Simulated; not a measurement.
# CHSi (doublet): wave-function methods side by side at distance Si1–C2 = 3.157 Å, 6-31G, part 2 of 3

Gaussian basis; 6-31G, core rule «outside noble gas», up to 6 orbitals frozen.

### Step 11. CASSCF and MRCISD+Q, 3 electrons in 3 orbitals

File in.yaml:

```yaml
crystal:
  periodic: [false, false, false]
  atoms:
    - {symbol: Si, position_ang: [0.000000, 0.000000, 0.552489]}
    - {symbol: C, position_ang: [0.000000, 0.000000, -2.604511]}
    - {symbol: H, position_ang: [0.000000, 0.000000, 2.052022]}
basis:
  gaussian: {orbitals: 6-31G}
magnetization: {spin_polarized: false, initial_magnetization: 1}
correlation: {method: fic_mrcisd_q, electrons: outside_noble_gas, active_space: {window: {electrons: 3, orbitals: 3}}}
```

Started as:

```bash
$ dft run in.yaml --threads 1 --pin off --events-out ev --progress --plain --max-ram 2393MiB
```

Log:

```text
Functional definition: HF
  name "HF"
  cite "Fock, Z. Phys. 61, 126 (1930) doi:10.1007/BF01340294"
  parent pbe
  exchange = exact_x
  correlation = 0
299 factors; integrals over basis functions are off by at most 2.0e-4 eV
mean field evaluation 1: about -8891.4522 eV, gradient 2.2e1 eV
mean field evaluation 2: about -8891.4726 eV, gradient 2.1e1 eV
mean field evaluation 4: about -8894.4009 eV, gradient 1.5e1 eV
mean field evaluation 8: about -8896.2271 eV, gradient 1.7e0 eV
mean field evaluation 16: about -8896.3631 eV, gradient 5.0e-7 eV
mean field evaluation 32: about -8897.6549 eV, gradient 1.4e-6 eV
mean field evaluation 64: about -8889.8737 eV, gradient 2.3e1 eV
mean field evaluation 96: about -8897.6549 eV, gradient 1.7e-6 eV
mean field evaluation 128: about -8897.6501 eV, gradient 1.4e-1 eV
mean field evaluation 160: about -8896.0798 eV, gradient 1.0e-2 eV
mean field evaluation 192: about -8897.3810 eV, gradient 1.6e0 eV
mean field evaluation 224: about -8897.1357 eV, gradient 3.1e-2 eV
mean field evaluation 256: about -8897.0357 eV, gradient 4.6e0 eV
mean field evaluation 288: about -8897.5407 eV, gradient 2.1e-1 eV
mean field evaluation 320: about -8894.9486 eV, gradient 3.4e-6 eV
mean field -8897.65488844 eV, -326.9827861030 hartree, gradient 1.4e-6 eV, S^2 0.750000; 18 other end points of the search recorded, 0 dependent functions left out
reference -8897.65488844 eV, -326.9827861030 hartree; 11, 10 occupied and 13, 14 virtual orbitals, 299 factors
state -8900.01376384 eV, -327.0694731753 hartree
contracted CI cycle   1: correlation 0.00000000 eV, 0.0000000000 hartree, residual 9.12e0 eV
contracted CI cycle   2: correlation -2.13966571 eV, -0.0786312646 hartree, residual 1.64e0 eV
contracted CI cycle   3: correlation -2.22072279 eV, -0.0816100573 hartree, residual 5.46e-1 eV
contracted CI cycle   4: correlation -2.22862186 eV, -0.0819003426 hartree, residual 1.94e-1 eV
contracted CI cycle   5: correlation -2.22981730 eV, -0.0819442744 hartree, residual 9.86e-2 eV
contracted CI cycle   6: correlation -2.23026874 eV, -0.0819608646 hartree, residual 6.69e-2 eV
contracted CI cycle   7: correlation -2.23043291 eV, -0.0819668977 hartree, residual 3.34e-2 eV
contracted CI cycle   8: correlation -2.23046708 eV, -0.0819681534 hartree, residual 1.49e-2 eV
contracted CI cycle   9: correlation -2.23047465 eV, -0.0819684316 hartree, residual 7.95e-3 eV
contracted CI cycle  10: correlation -2.23047653 eV, -0.0819685004 hartree, residual 3.91e-3 eV
contracted CI cycle  11: correlation -2.23047703 eV, -0.0819685190 hartree, residual 1.55e-3 eV
contracted CI cycle  12: correlation -2.23047712 eV, -0.0819685224 hartree, residual 7.21e-4 eV
state -8900.01376384 eV, -327.0694731753 hartree; corrected -8902.41867437 eV, -327.1578520069 hartree
state -8898.10434117 eV, -326.9993031862 hartree
contracted CI cycle   1: correlation 0.00000000 eV, 0.0000000000 hartree, residual 9.03e0 eV
contracted CI cycle   2: correlation -2.21049557 eV, -0.0812342140 hartree, residual 2.11e0 eV
contracted CI cycle   3: correlation -2.32932048 eV, -0.0856009488 hartree, residual 8.04e-1 eV
contracted CI cycle   4: correlation -2.34930504 eV, -0.0863353678 hartree, residual 5.00e-1 eV
contracted CI cycle   5: correlation -2.36684388 eV, -0.0869799084 hartree, residual 5.64e-1 eV
contracted CI cycle   6: correlation -2.38377922 eV, -0.0876022705 hartree, residual 4.35e-1 eV
contracted CI cycle   7: correlation -2.39256531 eV, -0.0879251534 hartree, residual 3.27e-1 eV
contracted CI cycle   8: correlation -2.39776170 eV, -0.0881161174 hartree, residual 3.01e-1 eV
contracted CI cycle   9: correlation -2.40202619 eV, -0.0882728343 hartree, residual 3.06e-1 eV
contracted CI cycle  10: correlation -2.40688795 eV, -0.0884515009 hartree, residual 3.68e-1 eV
contracted CI cycle  11: correlation -2.41442102 eV, -0.0887283361 hartree, residual 4.19e-1 eV
contracted CI cycle  12: correlation -2.42267949 eV, -0.0890318291 hartree, residual 3.50e-1 eV
contracted CI cycle  13: correlation -2.42922328 eV, -0.0892723091 hartree, residual 3.50e-1 eV
contracted CI cycle  14: correlation -2.43725801 eV, -0.0895675799 hartree, residual 3.94e-1 eV
contracted CI cycle  15: correlation -2.44507927 eV, -0.0898550057 hartree, residual 3.45e-1 eV
contracted CI cycle  16: correlation -2.44944437 eV, -0.0900154204 hartree, residual 2.46e-1 eV
contracted CI cycle  17: correlation -2.45176617 eV, -0.0901007448 hartree, residual 1.89e-1 eV
contracted CI cycle  18: correlation -2.45323271 eV, -0.0901546393 hartree, residual 1.42e-1 eV
contracted CI cycle  19: correlation -2.45380460 eV, -0.0901756558 hartree, residual 9.38e-2 eV
contracted CI cycle  20: correlation -2.45398976 eV, -0.0901824602 hartree, residual 4.02e-2 eV
contracted CI cycle  21: correlation -2.45403264 eV, -0.0901840362 hartree, residual 1.98e-2 eV
contracted CI cycle  22: correlation -2.45405090 eV, -0.0901847072 hartree, residual 1.70e-2 eV
contracted CI cycle  23: correlation -2.45407040 eV, -0.0901854239 hartree, residual 2.08e-2 eV
contracted CI cycle  24: correlation -2.45409260 eV, -0.0901862396 hartree, residual 1.98e-2 eV
contracted CI cycle  25: correlation -2.45410690 eV, -0.0901867651 hartree, residual 1.37e-2 eV
contracted CI cycle  26: correlation -2.45411429 eV, -0.0901870368 hartree, residual 1.02e-2 eV
contracted CI cycle  27: correlation -2.45411985 eV, -0.0901872410 hartree, residual 1.11e-2 eV
contracted CI cycle  28: correlation -2.45412560 eV, -0.0901874524 hartree, residual 1.30e-2 eV
contracted CI cycle  29: correlation -2.45413272 eV, -0.0901877138 hartree, residual 1.09e-2 eV
contracted CI cycle  30: correlation -2.45413627 eV, -0.0901878446 hartree, residual 5.20e-3 eV
contracted CI cycle  31: correlation -2.45413703 eV, -0.0901878724 hartree, residual 2.44e-3 eV
contracted CI cycle  32: correlation -2.45413724 eV, -0.0901878803 hartree, residual 1.70e-3 eV
contracted CI cycle  33: correlation -2.45413738 eV, -0.0901878852 hartree, residual 1.34e-3 eV
contracted CI cycle  34: correlation -2.45413746 eV, -0.0901878882 hartree, residual 1.08e-3 eV
contracted CI cycle  35: correlation -2.45413751 eV, -0.0901878900 hartree, residual 8.26e-4 eV
contracted CI cycle  36: correlation -2.45413753 eV, -0.0901878908 hartree, residual 6.33e-4 eV
contracted CI cycle  37: correlation -2.45413755 eV, -0.0901878913 hartree, residual 5.50e-4 eV
contracted CI cycle  38: correlation -2.45413756 eV, -0.0901878919 hartree, residual 5.20e-4 eV
contracted CI cycle  39: correlation -2.45413757 eV, -0.0901878923 hartree, residual 3.94e-4 eV
contracted CI cycle  40: correlation -2.45413758 eV, -0.0901878926 hartree, residual 3.17e-4 eV
contracted CI cycle  41: correlation -2.45413759 eV, -0.0901878928 hartree, residual 3.20e-4 eV
contracted CI cycle  42: correlation -2.45413759 eV, -0.0901878930 hartree, residual 2.52e-4 eV
contracted CI cycle  43: correlation -2.45413759 eV, -0.0901878931 hartree, residual 1.96e-4 eV
contracted CI cycle  44: correlation -2.45413760 eV, -0.0901878932 hartree, residual 1.94e-4 eV
contracted CI cycle  45: correlation -2.45413760 eV, -0.0901878932 hartree, residual 2.29e-4 eV
contracted CI cycle  46: correlation -2.45413760 eV, -0.0901878933 hartree, residual 1.62e-4 eV
contracted CI cycle  47: correlation -2.45413760 eV, -0.0901878933 hartree, residual 7.87e-5 eV
contracted CI cycle  48: correlation -2.45413760 eV, -0.0901878933 hartree, residual 4.51e-5 eV
contracted CI cycle  49: correlation -2.45413760 eV, -0.0901878933 hartree, residual 3.89e-5 eV
contracted CI cycle  50: correlation -2.45413760 eV, -0.0901878933 hartree, residual 3.85e-5 eV
contracted CI cycle  51: correlation -2.45413760 eV, -0.0901878933 hartree, residual 3.01e-5 eV
contracted CI cycle  52: correlation -2.45413760 eV, -0.0901878933 hartree, residual 1.59e-5 eV
state -8898.10434117 eV, -326.9993031862 hartree; corrected -8902.53532121 eV, -327.1621386991 hartree
state -8898.10434117 eV, -326.9993031862 hartree; corrected -8902.53532121 eV, -327.1621386991 hartree
state -8898.17175487 eV, -327.0017805940 hartree
contracted CI cycle   1: correlation 0.00000000 eV, 0.0000000000 hartree, residual 9.23e0 eV
contracted CI cycle   2: correlation -2.12635527 eV, -0.0781421148 hartree, residual 1.93e0 eV
contracted CI cycle   3: correlation -2.25148399 eV, -0.0827405104 hartree, residual 8.59e-1 eV
contracted CI cycle   4: correlation -2.27818134 eV, -0.0837216200 hartree, residual 5.12e-1 eV
contracted CI cycle   5: correlation -2.29469561 eV, -0.0843285083 hartree, residual 5.46e-1 eV
contracted CI cycle   6: correlation -2.31300137 eV, -0.0850012324 hartree, residual 5.46e-1 eV
contracted CI cycle   7: correlation -2.32422098 eV, -0.0854135456 hartree, residual 3.10e-1 eV
contracted CI cycle   8: correlation -2.32745011 eV, -0.0855322140 hartree, residual 1.48e-1 eV
contracted CI cycle   9: correlation -2.32847466 eV, -0.0855698655 hartree, residual 1.25e-1 eV
contracted CI cycle  10: correlation -2.32955804 eV, -0.0856096788 hartree, residual 1.40e-1 eV
contracted CI cycle  11: correlation -2.33058961 eV, -0.0856475884 hartree, residual 1.04e-1 eV
contracted CI cycle  12: correlation -2.33109888 eV, -0.0856663038 hartree, residual 7.64e-2 eV
contracted CI cycle  13: correlation -2.33141331 eV, -0.0856778588 hartree, residual 7.00e-2 eV
contracted CI cycle  14: correlation -2.33166535 eV, -0.0856871212 hartree, residual 4.38e-2 eV
contracted CI cycle  15: correlation -2.33174321 eV, -0.0856899823 hartree, residual 2.75e-2 eV
contracted CI cycle  16: correlation -2.33179443 eV, -0.0856918648 hartree, residual 3.07e-2 eV
contracted CI cycle  17: correlation -2.33185135 eV, -0.0856939565 hartree, residual 2.88e-2 eV
contracted CI cycle  18: correlation -2.33188248 eV, -0.0856951004 hartree, residual 1.46e-2 eV
contracted CI cycle  19: correlation -2.33188891 eV, -0.0856953369 hartree, residual 5.68e-3 eV
contracted CI cycle  20: correlation -2.33188993 eV, -0.0856953745 hartree, residual 2.94e-3 eV
contracted CI cycle  21: correlation -2.33189030 eV, -0.0856953879 hartree, residual 2.37e-3 eV
contracted CI cycle  22: correlation -2.33189059 eV, -0.0856953985 hartree, residual 2.15e-3 eV
contracted CI cycle  23: correlation -2.33189082 eV, -0.0856954069 hartree, residual 1.56e-3 eV
contracted CI cycle  24: correlation -2.33189090 eV, -0.0856954101 hartree, residual 9.08e-4 eV
contracted CI cycle  25: correlation -2.33189093 eV, -0.0856954111 hartree, residual 5.56e-4 eV
contracted CI cycle  26: correlation -2.33189095 eV, -0.0856954117 hartree, residual 4.70e-4 eV
contracted CI cycle  27: correlation -2.33189096 eV, -0.0856954121 hartree, residual 4.12e-4 eV
contracted CI cycle  28: correlation -2.33189097 eV, -0.0856954124 hartree, residual 3.07e-4 eV
contracted CI cycle  29: correlation -2.33189097 eV, -0.0856954125 hartree, residual 1.69e-4 eV
state -8898.17175487 eV, -327.0017805940 hartree; corrected -8900.87205231 eV, -327.1010146946 hartree
state -8898.10434117 eV, -326.9993031862 hartree; corrected -8902.53532121 eV, -327.1621386991 hartree
state -8897.91700414 eV, -326.9924186775 hartree
contracted CI cycle   1: correlation 0.00000000 eV, 0.0000000000 hartree, residual 9.33e0 eV
contracted CI cycle   2: correlation -2.36062668 eV, -0.0867514303 hartree, residual 2.01e0 eV
contracted CI cycle   3: correlation -2.46850284 eV, -0.0907158061 hartree, residual 7.04e-1 eV
contracted CI cycle   4: correlation -2.48835140 eV, -0.0914452273 hartree, residual 5.50e-1 eV
contracted CI cycle   5: correlation -2.51121924 eV, -0.0922856047 hartree, residual 6.70e-1 eV
contracted CI cycle   6: correlation -2.53147241 eV, -0.0930298953 hartree, residual 4.63e-1 eV
contracted CI cycle   7: correlation -2.53794328 eV, -0.0932676952 hartree, residual 2.46e-1 eV
contracted CI cycle   8: correlation -2.54035426 eV, -0.0933562972 hartree, residual 1.74e-1 eV
contracted CI cycle   9: correlation -2.54215564 eV, -0.0934224968 hartree, residual 1.78e-1 eV
contracted CI cycle  10: correlation -2.54420749 eV, -0.0934979006 hartree, residual 1.90e-1 eV
contracted CI cycle  11: correlation -2.54654419 eV, -0.0935837727 hartree, residual 2.27e-1 eV
contracted CI cycle  12: correlation -2.54988500 eV, -0.0937065454 hartree, residual 2.47e-1 eV
contracted CI cycle  13: correlation -2.55329388 eV, -0.0938318194 hartree, residual 2.08e-1 eV
contracted CI cycle  14: correlation -2.55527351 eV, -0.0939045695 hartree, residual 1.24e-1 eV
contracted CI cycle  15: correlation -2.55575934 eV, -0.0939224232 hartree, residual 6.23e-2 eV
contracted CI cycle  16: correlation -2.55594526 eV, -0.0939292558 hartree, residual 5.29e-2 eV
contracted CI cycle  17: correlation -2.55614200 eV, -0.0939364858 hartree, residual 6.04e-2 eV
contracted CI cycle  18: correlation -2.55630468 eV, -0.0939424643 hartree, residual 4.64e-2 eV
contracted CI cycle  19: correlation -2.55638462 eV, -0.0939454019 hartree, residual 2.75e-2 eV
contracted CI cycle  20: correlation -2.55641139 eV, -0.0939463857 hartree, residual 1.72e-2 eV
contracted CI cycle  21: correlation -2.55642301 eV, -0.0939468129 hartree, residual 1.30e-2 eV
contracted CI cycle  22: correlation -2.55643065 eV, -0.0939470935 hartree, residual 1.19e-2 eV
contracted CI cycle  23: correlation -2.55643804 eV, -0.0939473652 hartree, residual 1.08e-2 eV
contracted CI cycle  24: correlation -2.55644371 eV, -0.0939475736 hartree, residual 7.51e-3 eV
contracted CI cycle  25: correlation -2.55644582 eV, -0.0939476512 hartree, residual 4.54e-3 eV
contracted CI cycle  26: correlation -2.55644670 eV, -0.0939476832 hartree, residual 3.05e-3 eV
contracted CI cycle  27: correlation -2.55644705 eV, -0.0939476963 hartree, residual 2.00e-3 eV
contracted CI cycle  28: correlation -2.55644719 eV, -0.0939477014 hartree, residual 1.25e-3 eV
contracted CI cycle  29: correlation -2.55644725 eV, -0.0939477037 hartree, residual 7.51e-4 eV
contracted CI cycle  30: correlation -2.55644728 eV, -0.0939477046 hartree, residual 5.67e-4 eV
contracted CI cycle  31: correlation -2.55644729 eV, -0.0939477052 hartree, residual 5.29e-4 eV
contracted CI cycle  32: correlation -2.55644731 eV, -0.0939477057 hartree, residual 4.71e-4 eV
contracted CI cycle  33: correlation -2.55644732 eV, -0.0939477061 hartree, residual 3.77e-4 eV
contracted CI cycle  34: correlation -2.55644732 eV, -0.0939477063 hartree, residual 3.36e-4 eV
contracted CI cycle  35: correlation -2.55644733 eV, -0.0939477066 hartree, residual 3.69e-4 eV
contracted CI cycle  36: correlation -2.55644734 eV, -0.0939477069 hartree, residual 3.81e-4 eV
contracted CI cycle  37: correlation -2.55644735 eV, -0.0939477071 hartree, residual 3.07e-4 eV
contracted CI cycle  38: correlation -2.55644735 eV, -0.0939477073 hartree, residual 2.13e-4 eV
contracted CI cycle  39: correlation -2.55644735 eV, -0.0939477073 hartree, residual 1.48e-4 eV
contracted CI cycle  40: correlation -2.55644735 eV, -0.0939477074 hartree, residual 1.01e-4 eV
contracted CI cycle  41: correlation -2.55644735 eV, -0.0939477074 hartree, residual 7.73e-5 eV
contracted CI cycle  42: correlation -2.55644735 eV, -0.0939477074 hartree, residual 6.64e-5 eV
contracted CI cycle  43: correlation -2.55644735 eV, -0.0939477074 hartree, residual 4.16e-5 eV
state -8897.91700414 eV, -326.9924186775 hartree; corrected -8901.02400020 eV, -327.1065986765 hartree
state -8898.10434117 eV, -326.9993031862 hartree; corrected -8902.53532121 eV, -327.1621386991 hartree
state -8897.98369216 eV, -326.9948694170 hartree
contracted CI cycle   1: correlation 0.00000000 eV, 0.0000000000 hartree, residual 9.65e0 eV
contracted CI cycle   2: correlation -2.33924653 eV, -0.0859657245 hartree, residual 1.93e0 eV
contracted CI cycle   3: correlation -2.45042475 eV, -0.0900514487 hartree, residual 6.08e-1 eV
contracted CI cycle   4: correlation -2.46689542 eV, -0.0906567346 hartree, residual 4.20e-1 eV
contracted CI cycle   5: correlation -2.48337575 eV, -0.0912623754 hartree, residual 5.05e-1 eV
contracted CI cycle   6: correlation -2.49487470 eV, -0.0916849543 hartree, residual 3.53e-1 eV
contracted CI cycle   7: correlation -2.49923301 eV, -0.0918451192 hartree, residual 2.28e-1 eV
contracted CI cycle   8: correlation -2.50225686 eV, -0.0919562436 hartree, residual 2.22e-1 eV
contracted CI cycle   9: correlation -2.50600325 eV, -0.0920939208 hartree, residual 2.58e-1 eV
contracted CI cycle  10: correlation -2.51096828 eV, -0.0922763825 hartree, residual 3.00e-1 eV
contracted CI cycle  11: correlation -2.51583089 eV, -0.0924550801 hartree, residual 2.85e-1 eV
contracted CI cycle  12: correlation -2.51941360 eV, -0.0925867422 hartree, residual 2.18e-1 eV
contracted CI cycle  13: correlation -2.52196472 eV, -0.0926804940 hartree, residual 1.76e-1 eV
contracted CI cycle  14: correlation -2.52351386 eV, -0.0927374240 hartree, residual 1.33e-1 eV
contracted CI cycle  15: correlation -2.52428494 eV, -0.0927657604 hartree, residual 9.46e-2 eV
contracted CI cycle  16: correlation -2.52468446 eV, -0.0927804428 hartree, residual 6.30e-2 eV
contracted CI cycle  17: correlation -2.52488067 eV, -0.0927876532 hartree, residual 5.19e-2 eV
contracted CI cycle  18: correlation -2.52500537 eV, -0.0927922359 hartree, residual 3.36e-2 eV
contracted CI cycle  19: correlation -2.52504361 eV, -0.0927936411 hartree, residual 1.53e-2 eV
contracted CI cycle  20: correlation -2.52505089 eV, -0.0927939086 hartree, residual 9.34e-3 eV
contracted CI cycle  21: correlation -2.52505502 eV, -0.0927940605 hartree, residual 9.25e-3 eV
contracted CI cycle  22: correlation -2.52506086 eV, -0.0927942749 hartree, residual 1.00e-2 eV
contracted CI cycle  23: correlation -2.52506587 eV, -0.0927944590 hartree, residual 6.98e-3 eV
contracted CI cycle  24: correlation -2.52506733 eV, -0.0927945128 hartree, residual 2.85e-3 eV
contracted CI cycle  25: correlation -2.52506761 eV, -0.0927945230 hartree, residual 1.52e-3 eV
contracted CI cycle  26: correlation -2.52506772 eV, -0.0927945271 hartree, residual 1.44e-3 eV
contracted CI cycle  27: correlation -2.52506786 eV, -0.0927945322 hartree, residual 1.80e-3 eV
contracted CI cycle  28: correlation -2.52506808 eV, -0.0927945406 hartree, residual 2.03e-3 eV
contracted CI cycle  29: correlation -2.52506827 eV, -0.0927945475 hartree, residual 1.38e-3 eV
contracted CI cycle  30: correlation -2.52506835 eV, -0.0927945503 hartree, residual 8.92e-4 eV
contracted CI cycle  31: correlation -2.52506840 eV, -0.0927945523 hartree, residual 9.84e-4 eV
contracted CI cycle  32: correlation -2.52506845 eV, -0.0927945539 hartree, residual 7.63e-4 eV
contracted CI cycle  33: correlation -2.52506846 eV, -0.0927945545 hartree, residual 3.79e-4 eV
contracted CI cycle  34: correlation -2.52506847 eV, -0.0927945547 hartree, residual 1.84e-4 eV
contracted CI cycle  35: correlation -2.52506847 eV, -0.0927945547 hartree, residual 1.15e-4 eV
contracted CI cycle  36: correlation -2.52506847 eV, -0.0927945548 hartree, residual 7.44e-5 eV
contracted CI cycle  37: correlation -2.52506847 eV, -0.0927945548 hartree, residual 4.60e-5 eV
state -8897.98369216 eV, -326.9948694170 hartree; corrected -8901.33871475 eV, -327.1181642230 hartree
state -8898.10434117 eV, -326.9993031862 hartree; corrected -8902.53532121 eV, -327.1621386991 hartree
WARN: the results are in doubt because another end's mean lies 1.909 eV lower, and its corrected mean 0.117 eV higher
Total energy: -8902.53532121 eV, -327.1621386991 hartree
In doubt: another end's mean lies 1.909 eV lower, and its corrected mean 0.117 eV higher
```

Run time: 4 s. Hardware: 1 thread of Arm Neoverse V1, shared host.

From the report: 5 determinants; active occupations 1.97, 1.00, 0.03. Mind the lines of doubt at the end of the log.

### Step 12. CASSCF and NEVPT2, 3 electrons in 3 orbitals

Edit in.yaml of step 11 so:

```diff
@@ -9,2 +9,2 @@
 magnetization: {spin_polarized: false, initial_magnetization: 1}
-correlation: {method: fic_mrcisd_q, electrons: outside_noble_gas, active_space: {window: {electrons: 3, orbitals: 3}}}
+correlation: {method: sc_nevpt2, electrons: outside_noble_gas, active_space: {window: {electrons: 3, orbitals: 3}}}
```

Launched as before.

Log (excerpt; [...] marks lines left out):

```text
Functional definition: HF
  name "HF"
  cite "Fock, Z. Phys. 61, 126 (1930) doi:10.1007/BF01340294"
  parent pbe
[...]
299 factors; integrals over basis functions are off by at most 2.0e-4 eV
[...]
mean field -8897.65488844 eV, -326.9827861030 hartree, gradient 1.4e-6 eV, S^2 0.750000; 18 other end points of the search recorded, 0 dependent functions left out
[...]
state -8897.91700414 eV, -326.9924186775 hartree; corrected -8899.64409606 eV, -327.0558881347 hartree
state -8900.01376384 eV, -327.0694731753 hartree; corrected -8901.55010229 eV, -327.1259325719 hartree
state -8897.98369216 eV, -326.9948694170 hartree
state -8897.98369216 eV, -326.9948694170 hartree; corrected -8899.65416327 eV, -327.0562580980 hartree
state -8900.01376384 eV, -327.0694731753 hartree; corrected -8901.55010229 eV, -327.1259325719 hartree
[...]
Total energy: -8901.55010229 eV, -327.1259325719 hartree
```

It took 2.5 s on 1 thread of Arm Neoverse V1, shared host.

From the report: 5 determinants; active occupations 1.13, 1.00, 0.87.

(Part 2 of 3 ends here.)
